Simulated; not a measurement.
`CSC=O`: measurement beside calculation (PBE0-D4/def2-TZVP geometry).

Z-matrix (Å, degrees):
```
C
S 1 1.795
H 1 1.089 2 110.1
H 1 1.089 2 106.9 3 -119.6
H 1 1.089 2 110.1 3 120.9
C 2 1.751 1 99.5 3 -60.3
O 6 1.199 2 125.6 1 0.0
H 6 1.106 2 111.0 1 -180.0
```

Measured: 245 cm⁻¹ (nu12 (a'), CSC bend, low-resolution infrared spectroscopy); 320 cm⁻¹ (nu11, OCS bend, low-resolution infrared spectroscopy). Source: Rotational spectroscopic study of S-methyl thioformate: A global laboratory analysis of ground and excited torsional states up to 660 GHz, 2020 (pmc:7116753).

Harmonic PBE0-D4 wavenumbers (cm⁻¹, unscaled): 68, 215, 271, 533, 727, 786, 946, 972, 986, 1342, 1372, 1452, 1462, 1777, 2965, 3077, 3174, 3179. Fundamentals include anharmonicity and usually lie a few per cent under these; harmonic values from spectra compare directly.

Wall times of runs on this molecule (8 atoms): PBE0-D4/def2-TZVP relaxation, 33 s; PBE0-D4/def2-TZVP vibrational analysis, 93 s. They ran on 2 threads of Arm Neoverse V1. The hosts were shared, and the program was a development build.
